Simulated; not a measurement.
ZnCu (CsCl type, Pm-3m), PBE in a plane-wave PAW code, all energies at zero smearing, with the estimated change up to a 700 eV cutoff added, with one set of potentials and settings (totals compare only within such a set). Cell of 2 atoms (1 Zn, 1 Cu): -9944.394 eV.

| element | reference phase | E (eV/atom) |
|---|---|---|
| Zn | C2/m, 3 atoms in the cell | -3319.0295 |
| Cu | Fm-3m, 1 atoms in the cell | -6625.1757 |

Formation energy per atom, worked out: (-9944.394 − 1×(-3319.0295) − 1×(-6625.1757))/2 = -0.095 eV/atom (-9 kJ per mol of atoms), at 0 K, without zero-point energy or fitted corrections.

Measured, for comparison: ΔH_f (eV/atom) -0.12 [temperature not stated; as given in Niraj K. Nepal, Santosh Adhikari, Bimal Neupane et al., Physical review. B. (2020), arXiv:2007.11150] against -0.09. The calculation is for a static lattice.

The cell was relaxed with PBE under the symmetry of its start. No spin polarisation was allowed. The references are the lowest solids computed at this level, not always the standard phases.

Potentials: the later of the program's two PAW sets.
